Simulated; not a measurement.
**Pressure gauges and gaskets: equation-of-state parameters at work**

A short materials screen. Bulk modulus and its pressure derivative give the pressure that a small compression needs; a soft, simple solid makes a sensitive pressure gauge, a stiff one a good anvil or seat.

The yardstick is fcc Au. Hydrostatic compression by 5 % of the volume (V₀/V = 1.0526), no change of phase.

Levels of theory: B₀, B₀′: PBEsol, Birch–Murnaghan fit of energy against volume; volume per atom: PBEsol, relaxed cell.

Definitions used: linear estimate = B₀ × compression; P = (B₀/B₀′)[(V₀/V)^B₀′ − 1]; modulus under load = B₀ + B₀′P; relative pressure = P/P_ref.

| crystal | B₀ (GPa) | B₀′ | V (Å³/atom) | measured B₀ (GPa) | linear estimate (GPa) | Murnaghan pressure (GPa) | modulus there (GPa) | pressure (relative) |
|---|---|---|---|---|---|---|---|---|
| Ge3N4 (P6₃/m) | 186 | 4.0 | 12.39 | – | 9.3 | 10.58 | 228 | 1.02 |
| WIr (Pmma, oP4) | 361 | 4.6 | 14.71 | – | 18 | 20.87 | 457 | 2.0 |
| FeNi3 (Cu3Au type) | 227 | 4.8 | 10.62 | – | 11 | 13.19 | 290 | 1.27 |
| Mg2Sn (Fm-3m) | 43.5 | 4.2 | 25.58 | – | 2.2 | 2.488 | 53.9 | 0.24 |
| HfRh (CsCl type) | 192 | 4.3 | 16.88 | – | 9.6 | 11.01 | 239 | 1.06 |
| NbIr3 (Cu3Au type) | 345 | 4.8 | 14.62 | – | 17 | 20.05 | 441 | 1.93 |
| TiRu (CsCl type) | 233 | 4.3 | 14.13 | – | 12 | 13.36 | 290 | 1.29 |
| SrCd (CsCl type) | 27.7 | 4.2 | 31.52 | – | 1.4 | 1.584 | 34.4 | 0.152 |
| CuAl2 (I4/mcm) | 109 | 4.5 | 14.45 | – | 5.5 | 6.285 | 137 | 0.60 |
| AuZn (CsCl type) | 143 | 5.4 | 15.31 | 131 | 7.2 | 8.446 | 189 | 0.81 |
| fcc Au, reference | 174 | 5.8 | 17.00 | 182 | 8.7 | 10.39 | 234 | 1.00 |

Runs started from generated or typed cells of the structure named: Ge3N4; Mg2Sn; CuAl2; fcc Au. Whether these are the forms stable at ambient conditions was not checked: WIr (Pmma, oP4); HfRh (CsCl type); NbIr3 (Cu3Au type); TiRu (CsCl type); SrCd (CsCl type). Over 15 meV/atom above the lowest phase of their formula at hand: CuAl2 (51 meV/atom, r²SCAN). Magnetic states: FeNi3 ferromagnetic, the lowest of the collinear orders tried. Spin–orbit coupling is left out unless named.

Worked for NbIr3 (Cu3Au type):

1. linear estimate: 345 × 5/100 = 17 GPa
2. P = (345/4.8) × (1.0526^4.8 − 1) = 20.05 GPa
3. modulus there: 345 + 4.8 × 20.05 = 441 GPa
4. relative pressure: 20.05/10.39 = 1.93

In order of relative pressure, highest first: WIr (Pmma, oP4) (2.0 ± 0.10) ≈ NbIr3 (Cu3Au type) (1.93 ± 0.099), TiRu (CsCl type) (1.29 ± 0.066) ≈ FeNi3 (1.27 ± 0.065), HfRh (CsCl type) (1.06 ± 0.054) ≈ Ge3N4 (1.02 ± 0.052) ≈ fcc Au (1.00 ± 0.051), AuZn (0.81 ± 0.042), CuAl2 (0.60 ± 0.031), Mg2Sn (0.24 ± 0.012), SrCd (CsCl type) (0.152 ± 0.0078). The ± follows from allowances picked for this note (B₀ 5 %, B₀′ 0.4), carried to first order and added in quadrature, each row's own inputs moving alone; ≈ joins neighbours closer than their two ± added in quadrature.

The usual expectation is that B₀ falls with volume per atom (a modulus is an energy per volume, so compact lattices are stiff). These rows show that weakly (rank correlation −0.55 over 11 rows).

B₀, computed minus measured: AuZn +9 %, fcc Au −4 %.

B₀′ is the least certain number of such a fit, often by half a unit. Where several phases of a formula are at hand, those over 0.1 eV/atom above the lowest were not drawn (by r²SCAN where it compared them, else by the largest value; a layered or molecular lowest phase counts only with a dispersion term); other phases could lie lower still. Rows were sampled with a lean to familiar crystals, related or not, whatever their agreement with measurement; tables with many equal figures were not kept. Limits of the draw: no layered crystals, B₀′ of 2 to 8; no unfamiliar magnets, and cubic perovskites only if shown or known to be stable. As a rule kept out of such tables: 4f compounds, open-shell compounds run without a Hubbard term, cells found unstable in the tests at hand, cells close to a higher symmetry, and runs set to a pressure or over 12 % in volume from the crystal's fullest run. A dash marks a value that is not given here.

A measured value of the kinds listed is shown where the reference table holds a checked lead value of that kind for the structure, not marked there as doubtful, approximate or recalled, whatever its agreement with ours; values from the Materials Project, the COD, web pages and sources after 2024 are not used, and direct gaps only where our runs find the gap direct. Sources of the measured entries: AuZn B₀ (temperature not stated), as given in Nepal et al. 2020, arXiv:2007.11150. fcc Au B₀ (static lattice; 0 K value with the zero-point phonon effect removed), as given in Mejia-Rodriguez et al. 2018, arXiv:1807.09216. Differences from them hold thermal and zero-point effects unless the basis says static lattice.
